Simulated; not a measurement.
# SiC (singlet): correlated methods under varied settings at distance Si1–C2 = 5.643 Å

Aim: run SiC (singlet) at one geometry under a spread of methods and options, and see what each costs and gives.

Program: an electronic-structure code, Gaussian basis. Level of theory: the settings change from run to run. These are calculated values, not measurements.

30 further runs of the same task are left out: 3 for a known fault of the program, 21 that didn't finish, 6 set aside as unsound or not needed.

### 1 What is computed

The geometry derives from a PBE0/def2-TZVP stationary point (not a proven minimum). One bond is set to the value named and the two fragments are kept rigid.

2 atoms, charge 0, spin multiplicity 1.

Atoms are counted from 1 here; the program's logs count them from 0.

No contacts short enough for the rule that draws bonds.

### 2 HF/def2-TZVP

in.yaml reads:

```yaml
crystal:
  periodic: [false, false, false]
  atoms:
    - {symbol: Si, position_ang: [0.000000, 0.000000, 0.000000]}
    - {symbol: C, position_ang: [0.000000, 0.000000, 5.643000]}
basis:
  gaussian: {orbitals: def2-TZVP}
magnetization: {spin_polarized: false}
hamiltonian: {xc: hf, pseudopotentials: {relativity: scalar}}
output: {orbitals: {seedname: orbitals}}
```

On the command line:

```console
$ dft run in.yaml --threads 1 --pin off --events-out ev --progress --plain --max-ram 2393MiB
```

Standard output:

```text
Functional definition: HF
  name "HF"
  cite "Fock, Z. Phys. 61, 126 (1930) doi:10.1007/BF01340294"
  parent pbe
  exchange = exact_x
  correlation = 0
541 factors; their error is unknown
mean field evaluation 1: about -8871.8055 eV, gradient 3.7e1 eV
mean field evaluation 2: about -8722.3455 eV, gradient 8.1e1 eV
mean field evaluation 4: about -8871.1310 eV, gradient 4.4e1 eV
mean field evaluation 8: about -8890.0875 eV, gradient 2.7e1 eV
mean field evaluation 16: about -8896.8097 eV, gradient 8.9e-4 eV
mean field evaluation 32: about -8896.8239 eV, gradient 4.4e-2 eV
mean field evaluation 64: about -8896.7995 eV, gradient 2.2e-2 eV
mean field evaluation 96: about -8896.7818 eV, gradient 5.1e-2 eV
mean field evaluation 128: about -8896.7901 eV, gradient 9.9e-2 eV
mean field evaluation 160: about -8896.8080 eV, gradient 2.7e-1 eV
mean field evaluation 192: about -8896.7808 eV, gradient 2.3e-3 eV
mean field evaluation 224: about -8878.3604 eV, gradient 2.7e1 eV
mean field evaluation 256: about -8871.1267 eV, gradient 4.4e1 eV
mean field -8896.80968180 eV, -326.9517253319 hartree, gradient 4.3e-7 eV, S^2 0.000000; 12 other end points of the search recorded, 0 dependent functions left out
reference -8896.80968180 eV, -326.9517253319 hartree; 10, 10 occupied and 58, 58 virtual orbitals, 541 factors
Total energy: -8896.80968180 eV, -326.9517253319 hartree
Relativity: scalar
```

Wall time 1.7 s (1 thread of Arm Neoverse V2, shared host).

### 3 CISDT/6-31G

in.yaml reads:

```yaml
crystal:
  periodic: [false, false, false]
  atoms:
    - {symbol: Si, position_ang: [0.000000, 0.000000, 0.000000]}
    - {symbol: C, position_ang: [0.000000, 0.000000, 5.643000]}
basis:
  gaussian: {orbitals: 6-31G}
correlation: {active_space: {ras: {orbitals: [4, 0, 12], electrons: 8, max_holes: 3, max_particles: 3}, fixed_orbitals: true}}
```

The command is unchanged.

Standard output:

```text
Functional definition: HF
  name "HF"
  cite "Fock, Z. Phys. 61, 126 (1930) doi:10.1007/BF01340294"
  parent pbe
  exchange = exact_x
  correlation = 0
267 factors; integrals over basis functions are off by at most 1.4e-4 eV
mean field evaluation 1: about -8866.5007 eV, gradient 3.8e1 eV
mean field evaluation 2: about -8866.5007 eV, gradient 3.8e1 eV
mean field evaluation 4: about -8857.2014 eV, gradient 4.8e1 eV
mean field evaluation 8: about -8880.4249 eV, gradient 3.7e0 eV
mean field evaluation 16: about -8879.0380 eV, gradient 1.7e1 eV
mean field evaluation 32: about -8879.0252 eV, gradient 1.7e1 eV
mean field evaluation 64: about -8879.0294 eV, gradient 1.7e1 eV
mean field evaluation 96: about -8880.6317 eV, gradient 9.2e-2 eV
mean field evaluation 128: about -8880.6512 eV, gradient 1.9e-2 eV
mean field evaluation 160: about -8880.6526 eV, gradient 1.5e-2 eV
mean field evaluation 192: about -8880.6294 eV, gradient 5.7e-1 eV
mean field evaluation 224: about -8879.6044 eV, gradient 7.9e0 eV
mean field -8880.65276450 eV, -326.3579695728 hartree, gradient 7.9e-6 eV, S^2 0.000000; 19 other end points of the search recorded, 0 dependent functions left out
reference -8880.65276450 eV, -326.3579695728 hartree; 10, 10 occupied and 12, 12 virtual orbitals, 267 factors
state -8885.21658278 eV, -326.5256868010 hartree
Total energy: -8885.21658278 eV, -326.5256868010 hartree
```

It took 0.9 s on 1 thread of Arm Neoverse V2, shared host.

From the report: 10,640 determinants.

### 4 CCSD on RHF/cc-pVTZ

in.yaml reads:

```yaml
crystal:
  periodic: [false, false, false]
  atoms:
    - {symbol: Si, position_ang: [0.000000, 0.000000, 0.000000]}
    - {symbol: C, position_ang: [0.000000, 0.000000, 5.643000]}
basis:
  gaussian: {orbitals: cc-pVTZ}
magnetization: {spin_polarized: false}
hamiltonian: {pseudopotentials: {relativity: none}}
correlation: {method: ccsd, electrons: valence, diis_vectors: 2}
```

The command is unchanged.

Standard output:

```text
Functional definition: HF
  name "HF"
  cite "Fock, Z. Phys. 61, 126 (1930) doi:10.1007/BF01340294"
  parent pbe
  exchange = exact_x
  correlation = 0
376 factors; integrals over basis functions are off by at most 4.9e-4 eV
mean field evaluation 1: about -8856.0805 eV, gradient 3.8e1 eV
mean field evaluation 2: about -8856.0805 eV, gradient 3.8e1 eV
mean field evaluation 4: about -8847.3141 eV, gradient 4.2e1 eV
mean field evaluation 8: about -8880.6704 eV, gradient 9.0e0 eV
mean field evaluation 16: about -8881.7265 eV, gradient 9.7e-7 eV
mean field evaluation 32: about -8881.7256 eV, gradient 2.0e-2 eV
mean field evaluation 64: about -8881.7256 eV, gradient 1.6e-5 eV
mean field evaluation 96: about -8881.7024 eV, gradient 7.0e-1 eV
mean field evaluation 128: about -8881.7058 eV, gradient 2.1e-6 eV
mean field evaluation 160: about -8881.7249 eV, gradient 1.2e-1 eV
mean field evaluation 192: about -8881.6940 eV, gradient 1.4e0 eV
mean field evaluation 224: about -8881.7049 eV, gradient 3.5e-1 eV
mean field evaluation 256: about -8876.6492 eV, gradient 1.5e1 eV
mean field evaluation 288: about -8881.7090 eV, gradient 2.4e-1 eV
mean field evaluation 320: about -8881.7256 eV, gradient 9.6e-4 eV
mean field evaluation 352: about -8881.6985 eV, gradient 1.5e-2 eV
mean field evaluation 384: about -8881.6572 eV, gradient 3.0e0 eV
mean field evaluation 416: about -8881.7265 eV, gradient 2.0e-2 eV
mean field evaluation 448: about -8865.7919 eV, gradient 4.8e0 eV
mean field evaluation 480: about -8865.0738 eV, gradient 3.4e0 eV
mean field evaluation 512: about -8865.1185 eV, gradient 7.3e-4 eV
mean field evaluation 544: about -8864.9096 eV, gradient 4.9e-4 eV
mean field evaluation 576: about -8862.2719 eV, gradient 2.1e0 eV
mean field evaluation 608: about -8861.8215 eV, gradient 4.2e-3 eV
mean field evaluation 640: about -8861.8218 eV, gradient 2.8e-2 eV
mean field evaluation 672: about -8861.7857 eV, gradient 6.9e-1 eV
mean field evaluation 704: about -8861.7847 eV, gradient 1.4e-4 eV
mean field evaluation 736: about -8861.5994 eV, gradient 9.2e0 eV
mean field evaluation 768: about -8881.7058 eV, gradient 5.4e-3 eV
mean field evaluation 800: about -8881.7262 eV, gradient 1.8e-1 eV
mean field evaluation 832: about -8881.7256 eV, gradient 4.3e-3 eV
mean field evaluation 864: about -8881.6924 eV, gradient 1.6e0 eV
mean field -8881.72649632 eV, -326.3974284894 hartree, gradient 1.6e-6 eV, S^2 0.000000; 20 other end points of the search recorded, 0 dependent functions left out; unrestricted orbitals would lower it
mean field evaluation 896: about -8881.9051 eV, gradient 1.0e1 eV
mean field evaluation 928: about -8879.7010 eV, gradient 9.0e0 eV
mean field evaluation 960: about -8881.7260 eV, gradient 1.3e-1 eV
mean field evaluation 992: about -8883.2024 eV, gradient 2.4e0 eV
mean field evaluation 1024: about -8884.9335 eV, gradient 5.2e-1 eV
mean field evaluation 1056: about -8884.9321 eV, gradient 1.9e-2 eV
mean field evaluation 1088: about -8884.9367 eV, gradient 3.4e-2 eV
mean field evaluation 1120: about -8884.9372 eV, gradient 1.1e-3 eV
mean field evaluation 1152: about -8885.8216 eV, gradient 1.7e-1 eV
mean field evaluation 1184: about -8885.8272 eV, gradient 3.1e-2 eV
mean field evaluation 1216: about -8885.8236 eV, gradient 1.5e-2 eV
mean field evaluation 1248: about -8854.9525 eV, gradient 3.1e1 eV
mean field evaluation 1280: about -8884.9369 eV, gradient 2.1e-3 eV
mean field evaluation 1312: about -8884.9369 eV, gradient 4.3e-3 eV
mean field evaluation 1344: about -8885.8274 eV, gradient 4.6e-2 eV
mean field evaluation 1376: about -8885.8271 eV, gradient 1.9e-2 eV
mean field evaluation 1408: about -8885.8238 eV, gradient 1.1e-2 eV
mean field evaluation 1440: about -8885.8177 eV, gradient 4.5e-1 eV
mean field evaluation 1472: about -8885.8252 eV, gradient 6.7e-2 eV
mean field evaluation 1504: about -8885.8137 eV, gradient 1.1e0 eV
mean field evaluation 1536: about -8884.9372 eV, gradient 4.6e-2 eV
mean field evaluation 1568: about -8885.8178 eV, gradient 2.6e-4 eV
mean field evaluation 1600: about -8875.4788 eV, gradient 2.7e-6 eV
mean field evaluation 1632: about -8875.5429 eV, gradient 3.4e-1 eV
mean field evaluation 1664: about -8875.7737 eV, gradient 6.7e-3 eV
determinant -8881.72649632 eV, -326.3974284894 hartree, with singles and doubles -8887.81884289 eV, -326.6213180961 hartree
determinant -8881.72559039 eV, -326.3973951971 hartree, with singles and doubles -8887.69933687 eV, -326.6169263311 hartree
determinant -8881.70575079 eV, -326.3966661051 hartree, with singles and doubles -8887.68110442 eV, -326.6162563008 hartree
determinant -8881.69852969 eV, -326.3964007348 hartree, with singles and doubles -8887.67611599 eV, -326.6160729792 hartree
determinant -8881.68140822 eV, -326.3957715323 hartree, with singles and doubles -8887.66914817 eV, -326.6158169167 hartree
determinant -8881.72649632 eV, -326.3974284894 hartree, with singles and doubles -8887.70304725 eV, -326.6170626851 hartree
determinant -8881.72649632 eV, -326.3974284894 hartree, with singles and doubles -8887.72959361 eV, -326.6180382457 hartree
determinant -8881.72559039 eV, -326.3973951971 hartree, with singles and doubles -8887.72942637 eV, -326.6180320997 hartree
determinant -8881.70575079 eV, -326.3966661051 hartree, with singles and doubles -8887.71928656 eV, -326.6176594684 hartree
determinant -8881.69852969 eV, -326.3964007348 hartree, with singles and doubles -8887.71576781 eV, -326.6175301570 hartree
determinant -8881.68140822 eV, -326.3957715323 hartree, with singles and doubles -8887.70856360 eV, -326.6172654070 hartree
determinant -8875.47881351 eV, -326.1678303810 hartree, with singles and doubles -8885.82768988 eV, -326.5481445728 hartree
determinant -8875.47881351 eV, -326.1678303810 hartree, with singles and doubles -8888.78011551 eV, -326.6566442134 hartree
unrestricted determinant -8885.82726495 eV, -326.5481289568 hartree, S^2 2.0238
6 core orbitals not correlated: weight in the atoms' cores, before any rotation towards them, 1.000 or more for the frozen orbitals, at most 0.000 for the correlated occupied ones
reference -8875.47881351 eV, -326.1678303810 hartree; 4, 4 occupied and 54, 54 virtual orbitals, 376 factors
second order -24.84020154 eV of doubles, -0.00000000 eV of singles
cycle   1  -8.93169006 eV  change    -1.5e0 eV  update   1.5e-1
cycle   2  -9.55670084 eV  change   -6.3e-1 eV  update   9.1e-2
cycle   3  -9.89322750 eV  change   -3.4e-1 eV  update   7.4e-2
cycle   4  -10.13980724 eV  change   -2.5e-1 eV  update   6.9e-2
cycle   5  -10.34887623 eV  change   -2.1e-1 eV  update   6.7e-2
cycle   6  -10.54493784 eV  change   -2.0e-1 eV  update   6.6e-2
cycle   7  -10.73764802 eV  change   -1.9e-1 eV  update   6.5e-2
cycle   8  -10.93089924 eV  change   -1.9e-1 eV  update   6.3e-2
cycle   9  -11.12538326 eV  change   -1.9e-1 eV  update   6.2e-2
cycle  10  -11.32005155 eV  change   -1.9e-1 eV  update   6.0e-2
cycle  11  -11.51285276 eV  change   -1.9e-1 eV  update   5.7e-2
cycle  12  -11.70123332 eV  change   -1.9e-1 eV  update   5.4e-2
cycle  13  -11.88251309 eV  change   -1.8e-1 eV  update   5.0e-2
cycle  14  -13.74945381 eV  change    -1.9e0 eV  update   4.7e-2
cycle  15  -13.74633414 eV  change    3.1e-3 eV  update   4.8e-2
cycle  16  -13.03738873 eV  change    7.1e-1 eV  update   4.4e-2
cycle  17  -13.15170852 eV  change   -1.1e-1 eV  update   1.2e-2
cycle  18  -13.32090118 eV  change   -1.7e-1 eV  update   8.0e-3
cycle  19  -13.28504244 eV  change    3.6e-2 eV  update   3.3e-3
cycle  20  -13.29076419 eV  change   -5.7e-3 eV  update   1.4e-3
cycle  21  -13.29287668 eV  change   -2.1e-3 eV  update   7.5e-4
cycle  22  -13.29105487 eV  change    1.8e-3 eV  update   4.6e-4
cycle  23  -13.29607909 eV  change   -5.0e-3 eV  update   4.6e-4
cycle  24  -13.30099991 eV  change   -4.9e-3 eV  update   3.0e-4
cycle  25  -13.30100405 eV  change   -4.1e-6 eV  update   1.7e-4
cycle  26  -13.30085577 eV  change    1.5e-4 eV  update   7.9e-5
cycle  27  -13.30089142 eV  change   -3.6e-5 eV  update   4.8e-5
cycle  28  -13.30102410 eV  change   -1.3e-4 eV  update   2.5e-5
cycle  29  -13.30113870 eV  change   -1.1e-4 eV  update   1.5e-5
cycle  30  -13.30126548 eV  change   -1.3e-4 eV  update   1.0e-5
cycle  31  -13.30130763 eV  change   -4.2e-5 eV  update   5.6e-6
cycle  32  -13.30131373 eV  change   -6.1e-6 eV  update   4.5e-6
cycle  33  -13.30131275 eV  change    9.7e-7 eV  update   3.4e-6
cycle  34  -13.30129740 eV  change    1.5e-5 eV  update   2.7e-6
cycle  35  -13.30129203 eV  change    5.4e-6 eV  update   1.6e-6
WARN: the results are in doubt because among natural orbitals full CI differs from the method by +0.613 eV
Total energy: -8888.78010554 eV, -326.6566438470 hartree
In doubt: among natural orbitals full CI differs from the method by +0.613 eV
```

Wall time 15 s (1 thread of Arm Neoverse V2, shared host).

From the report: correlation -13.3013 eV; T1 0.063; largest double amplitude 0.77. The program marks this result as in doubt; its last lines say why.

### 5 BCCD(T)/6-31G

in.yaml reads:

```yaml
crystal:
  periodic: [false, false, false]
  atoms:
    - {symbol: Si, position_ang: [0.000000, 0.000000, 0.000000]}
    - {symbol: C, position_ang: [0.000000, 0.000000, 5.643000]}
basis:
  gaussian: {orbitals: 6-31G}
magnetization: {spin_polarized: false}
hamiltonian: {xc: {name: r2SCAN}}
correlation: {method: bccd_t, electrons: outside_noble_gas, diis_vectors: 12}
```

The command is unchanged.

Standard output:

```text
Functional definition: r2SCAN
  name "r2SCAN"
  cite "Furness, Kaplan, Ning, Perdew & Sun, J. Phys. Chem. Lett. 11, 8208 (2020) doi:10.1021/acs.jpclett.0c02405"
  cite "Furness, Kaplan, Ning, Perdew & Sun, J. Phys. Chem. Lett. 11, 9248 (2020) doi:10.1021/acs.jpclett.0c03077"
  parent r2scan
  parameter k0 = 0.174
  parameter k1 = 0.065
  parameter a1 = 4.9479
  exchange = r2scan_x(k0 = k0, k1 = k1, a1 = a1)
  correlation = r2scan_c
267 factors; integrals over basis functions are off by at most 1.4e-4 eV
mean field evaluation 1: about -8864.8285 eV, gradient 5.1e1 eV
mean field evaluation 2: about -8864.8281 eV, gradient 5.1e1 eV
mean field evaluation 4: about -8862.3231 eV, gradient 3.8e1 eV
mean field evaluation 8: about -8898.0305 eV, gradient 7.0e0 eV
mean field evaluation 16: about -8898.5169 eV, gradient 1.3e-8 eV
mean field evaluation 32: about -8898.3052 eV, gradient 7.2e0 eV
mean field evaluation 64: about -8898.3797 eV, gradient 6.3e0 eV
mean field evaluation 96: about -8898.3378 eV, gradient 1.2e-1 eV
mean field evaluation 128: about -8898.5169 eV, gradient 3.6e-3 eV
mean field evaluation 160: about -8897.9481 eV, gradient 9.0e-2 eV
mean field evaluation 192: about -8898.5166 eV, gradient 1.9e-2 eV
mean field evaluation 224: about -8897.9189 eV, gradient 1.3e0 eV
mean field -8898.51688358 eV, -327.0144638402 hartree, gradient 2.5e-9 eV, S^2 0.000000; 11 other end points of the search recorded, 0 dependent functions left out; unrestricted orbitals would lower it
mean field evaluation 256: about -8875.0325 eV, gradient 1.4e1 eV
unrestricted determinant -8884.69209714 eV, -326.5064123095 hartree, S^2 2.0020
6 core orbitals not correlated: weight in the atoms' cores, before any rotation towards them, 1.000 or more for the frozen orbitals, at most 0.000 for the correlated occupied ones
reference -8874.06321247 eV, -326.1158080022 hartree; 4, 4 occupied and 12, 12 virtual orbitals, 267 factors
second order -24.82370230 eV of doubles, -0.35174347 eV of singles
cycle   1  -7.07491594 eV  change    -1.1e0 eV  update   1.2e-1
cycle   2  -7.49836914 eV  change   -4.2e-1 eV  update   7.8e-2
cycle   3  -7.74867013 eV  change   -2.5e-1 eV  update   7.0e-2
cycle   4  -7.96554706 eV  change   -2.2e-1 eV  update   7.1e-2
cycle   5  -8.17265301 eV  change   -2.1e-1 eV  update   7.4e-2
cycle   6  -8.39373549 eV  change   -2.2e-1 eV  update   7.8e-2
cycle   7  -8.63364845 eV  change   -2.4e-1 eV  update   8.1e-2
cycle   8  -8.89962268 eV  change   -2.7e-1 eV  update   8.4e-2
cycle   9  -9.19153334 eV  change   -2.9e-1 eV  update   8.6e-2
cycle  10  -9.50838176 eV  change   -3.2e-1 eV  update   8.7e-2
cycle  11  -9.84440033 eV  change   -3.4e-1 eV  update   8.6e-2
cycle  12  -10.19144569 eV  change   -3.5e-1 eV  update   8.3e-2
cycle  13  -10.53827129 eV  change   -3.5e-1 eV  update   7.8e-2
cycle  14  -10.87260648 eV  change   -3.3e-1 eV  update   7.1e-2
cycle  15  -11.18246900 eV  change   -3.1e-1 eV  update   6.3e-2
cycle  16  -11.45831151 eV  change   -2.8e-1 eV  update   5.4e-2
cycle  17  -12.86091161 eV  change    -1.4e0 eV  update   4.5e-2
cycle  18  -12.69198025 eV  change    1.7e-1 eV  update   1.9e-2
cycle  19  -12.11792047 eV  change    5.7e-1 eV  update   9.9e-3
cycle  20  -12.20817530 eV  change   -9.0e-2 eV  update   1.9e-2
cycle  21  -12.28373440 eV  change   -7.6e-2 eV  update   1.6e-2
cycle  22  -12.32857143 eV  change   -4.5e-2 eV  update   1.2e-2
cycle  23  -12.41305903 eV  change   -8.4e-2 eV  update   9.6e-3
cycle  24  -12.46758823 eV  change   -5.5e-2 eV  update   5.3e-3
cycle  25  -12.49347881 eV  change   -2.6e-2 eV  update   2.3e-3
cycle  26  -12.51025688 eV  change   -1.7e-2 eV  update   1.0e-3
cycle  27  -12.51106370 eV  change   -8.1e-4 eV  update   5.0e-5
cycle  28  -12.51112293 eV  change   -5.9e-5 eV  update   2.2e-5
cycle  29  -12.51126008 eV  change   -1.4e-4 eV  update   1.9e-5
cycle  30  -12.51149818 eV  change   -2.4e-4 eV  update   6.4e-6
cycle  31  -12.51137155 eV  change    1.3e-4 eV  update   5.9e-6
cycle  32  -12.51140281 eV  change   -3.1e-5 eV  update   2.1e-6
cycle  33  -12.51139599 eV  change    6.8e-6 eV  update   4.0e-7
perturbative correction -1.53194432 eV, -0.0562979153 hartree
WARN: the results are in doubt because among natural orbitals full CI differs from the method by +0.646 eV
Total energy: -8888.10655277 eV, -326.6318912394 hartree
In doubt: among natural orbitals full CI differs from the method by +0.646 eV
```

Run time: 8.5 s. Hardware: 1 thread of Arm Neoverse V2, shared host.

From the report: correlation -14.0433 eV; largest double amplitude 0.91. Mind the lines of doubt at the end of the log.

### 6 CISD/6-31G

in.yaml reads:

```yaml
crystal:
  periodic: [false, false, false]
  atoms:
    - {symbol: Si, position_ang: [0.000000, 0.000000, 0.000000]}
    - {symbol: C, position_ang: [0.000000, 0.000000, 5.643000]}
basis:
  gaussian: {orbitals: 6-31G}
correlation: {active_space: {ras: {orbitals: [4, 0, 12], electrons: 8, max_holes: 2, max_particles: 2}, fixed_orbitals: true}}
accuracy: high
```

Same command.

Standard output:

```text
Functional definition: HF
  name "HF"
  cite "Fock, Z. Phys. 61, 126 (1930) doi:10.1007/BF01340294"
  parent pbe
  exchange = exact_x
  correlation = 0
419 factors; integrals over basis functions are off by at most 3.0e-9 eV
mean field evaluation 1: about -8866.4950 eV, gradient 3.8e1 eV
mean field evaluation 2: about -8866.4950 eV, gradient 3.8e1 eV
mean field evaluation 4: about -8857.2372 eV, gradient 4.8e1 eV
mean field evaluation 8: about -8880.4242 eV, gradient 3.7e0 eV
mean field evaluation 16: about -8880.6512 eV, gradient 3.1e-9 eV
mean field evaluation 32: about -8880.6528 eV, gradient 4.5e-2 eV
mean field evaluation 64: about -8880.6512 eV, gradient 9.5e-6 eV
mean field evaluation 96: about -8880.6273 eV, gradient 5.5e-9 eV
mean field evaluation 128: about -8880.6286 eV, gradient 9.0e-2 eV
mean field evaluation 160: about -8880.6513 eV, gradient 1.2e-2 eV
mean field evaluation 192: about -8880.6524 eV, gradient 6.2e-3 eV
mean field evaluation 224: about -8880.6554 eV, gradient 2.2e-3 eV
mean field evaluation 256: about -8880.6396 eV, gradient 1.4e0 eV
mean field -8880.65276891 eV, -326.3579697349 hartree, gradient 1.8e-8 eV, S^2 0.000000; 20 other end points of the search recorded, 0 dependent functions left out
reference -8880.65276891 eV, -326.3579697349 hartree; 10, 10 occupied and 12, 12 virtual orbitals, 419 factors
state -8884.64005161 eV, -326.5044996714 hartree
Total energy: -8884.64005161 eV, -326.5044996714 hartree
```

It took 0.45 s on 1 thread of Arm Neoverse V2, shared host.

From the report: 832 determinants.

[end of part 1 of 2]
